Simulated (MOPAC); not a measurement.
Job for MOPAC: PM7 on SiF4 (SMILES F[Si](F)(F)F), a point of a bond scan (R = 1.567 Å).

```
PM7 1SCF PRECISE CHARGE=0 THREADS=1
F4Si

F      0.43102781 1     1.15927510 1    -0.96274349 1
Si    -0.00000000 1     0.00000000 1     0.00000000 1
F     -0.55031521 1     0.60764267 1     1.33585265 1
F     -1.11927355 1    -0.85805452 1    -0.68377475 1
F      1.23856096 1    -0.90886325 1     0.31066558 1
```

The log:

```
*******************************************************************************
 **                                                                           **
 **                              MOPAC v23.2.5                                **
 **                                                                           **
 *******************************************************************************
 ** MOPAC's Digital Object Identifier: https://doi.org/10.5281/zenodo.6511958 **
 **                                                                           **
 ** Please cite the open-source release paper for use of this MOPAC version:  **
 ** J. E. Moussa and J. J. P. Stewart (2026)                                  **
 ** MOPAC: An open-source semiempirical molecular orbital program             **
 ** J. Open Source Softw., 11(119), 8025, https://doi.org/10.21105/joss.08025 **
 *******************************************************************************

                              PM7 CALCULATION RESULTS

 *******************************************************************************
 *  PM7        - The PM7 Hamiltonian to be used
 *
 *
 *
 *                 CHARGE ON SYSTEM = 0
 *
 *
 *
 *  PRECISE    - TIGHTER CRITERIA TO BE USED
 *  1SCF       - DO 1 SCF AND THEN STOP
 *  THREADS=1  - MULTI-THREADING NOT USED
 *  T=         - A TIME OF 172800.0 SECONDS REQUESTED
 *  DUMP=N     - RESTART FILE WRITTEN EVERY 7200.0 SECONDS REQUESTED
 *******************************************************************************
PM7 1SCF PRECISE CHARGE=0 THREADS=1
 F4Si

   ATOM   CHEMICAL          X               Y               Z
  NUMBER   SYMBOL      (ANGSTROMS)     (ANGSTROMS)     (ANGSTROMS)

     1       F          0.43102781  *   1.15927510  *  -0.96274349  *
     2      Si         -0.00000000  *   0.00000000  *   0.00000000  *
     3       F         -0.55031521  *   0.60764267  *   1.33585265  *
     4       F         -1.11927355  *  -0.85805452  *  -0.68377475  *
     5       F          1.23856096  *  -0.90886325  *   0.31066558  *



          CARTESIAN COORDINATES

    NO.       ATOM           X           Y           Z

     1         F          0.4310      1.1593     -0.9627
     2        Si         -0.0000      0.0000      0.0000
     3         F         -0.5503      0.6076      1.3359
     4         F         -1.1193     -0.8581     -0.6838
     5         F          1.2386     -0.9089      0.3107

 General Reference for PM7:
 "Optimization of Parameters for Semiempirical Methods VI: More Modifications to the
 NDDO Approximations and Re-optimization of Parameters", J. J. P. Stewart, J. Mol. Mod., 1:32, 19 (2013)
 https://link.springer.com/article/10.1007/s00894-012-1667-x

           Empirical Formula: F4 Si  =     5 atoms



      MOLECULAR POINT GROUP   :   Td


      RHF CALCULATION, NO. OF DOUBLY OCCUPIED LEVELS = 16


 -------------------------------------------------------------------------------
 PM7 1SCF PRECISE CHARGE=0 THREADS=1
 F4Si



     1SCF WAS SPECIFIED, SO BFGS WAS NOT USED
     SCF FIELD WAS ACHIEVED


                              PM7 CALCULATION
                                                       MOPAC v23.2.5 Linux




          FINAL HEAT OF FORMATION =       -364.76935 KCAL/MOL =   -1526.19495 KJ/MOL


          COSMO AREA              =         96.47 SQUARE ANGSTROMS
          COSMO VOLUME            =         82.61 CUBIC ANGSTROMS

          IONIZATION POTENTIAL    =         15.696330 EV
          HOMO LUMO ENERGIES (EV) =        -15.696 -0.784
          NO. OF FILLED LEVELS    =         16
          MOLECULAR WEIGHT        =        104.0791         POINT GROUP:  Td

          MOLECULAR DIMENSIONS (Angstroms)

            Atom       Atom       Distance
            F     5    F     3     2.55947
            F     1    F     4     2.55947
            F     1    F     3     1.80982


          SCF CALCULATIONS        =          1





   ATOM   CHEMICAL          X               Y               Z
  NUMBER   SYMBOL      (ANGSTROMS)     (ANGSTROMS)     (ANGSTROMS)

     1       F          0.43102781  *   1.15927510  *  -0.96274349  *
     2      Si         -0.00000000  *   0.00000000  *   0.00000000  *
     3       F         -0.55031521  *   0.60764267  *   1.33585265  *
     4       F         -1.11927355  *  -0.85805452  *  -0.68377475  *
     5       F          1.23856096  *  -0.90886325  *   0.31066558  *

                             CARTESIAN COORDINATES

   1    F        0.431027810     1.159275100    -0.962743490
   2   Si       -0.000000000     0.000000000     0.000000000
   3    F       -0.550315210     0.607642670     1.335852650
   4    F       -1.119273550    -0.858054520    -0.683774750
   5    F        1.238560960    -0.908863250     0.310665580


           Empirical Formula: F4 Si  =     5 atoms



      MOLECULAR POINT GROUP   :   Td


                  EIGENVALUES
 -42.31941 -42.31941 -42.31941 -41.86069 -18.55074 -18.55074 -18.55074 -17.83254
 -17.46397 -17.46397 -16.13171 -16.13171 -16.13171 -15.69633 -15.69633 -15.69633
  -0.78351  -0.78351  -0.78351   2.29099  21.79032  21.79032  22.69551  22.69551
  22.69551


              NET ATOMIC CHARGES AND DIPOLE CONTRIBUTIONS

  ATOM NO.   TYPE          CHARGE      No. of ELECS.   s-Pop       p-Pop       d-Pop
    1          F          -0.206911        7.2069     1.92199     5.28492
    2         Si           0.827645        3.1724     0.65779     2.10361     0.41095
    3          F          -0.206911        7.2069     1.92199     5.28492
    4          F          -0.206911        7.2069     1.92199     5.28492
    5          F          -0.206911        7.2069     1.92199     5.28492
 DIPOLE           X         Y         Z       TOTAL
 POINT-CHG.    -0.000    -0.000     0.000     0.000
 HYBRID        -0.000     0.000     0.000     0.000
 SUM           -0.000    -0.000     0.000     0.000


          ATOMIC ORBITAL ELECTRON POPULATIONS

     Atom    s        px        py        pz      x^2-y^2     xz        z^2       yz        xy
    1  F   1.92199   1.88620   1.65834   1.74039
    2 Si   0.65779   0.70120   0.70120   0.70120   0.07774   0.08152   0.08047   0.08515   0.08607
    3  F   1.92199   1.86317   1.85010   1.57165
    4  F   1.92199   1.67627   1.77789   1.83076
    5  F   1.92199   1.62093   1.76023   1.90376

 **********************
 *                    *
 * JOB ENDED NORMALLY *
 *                    *
 **********************




 == MOPAC DONE ==
```

The run finished.

Cost: very roughly 0.03 core-seconds.
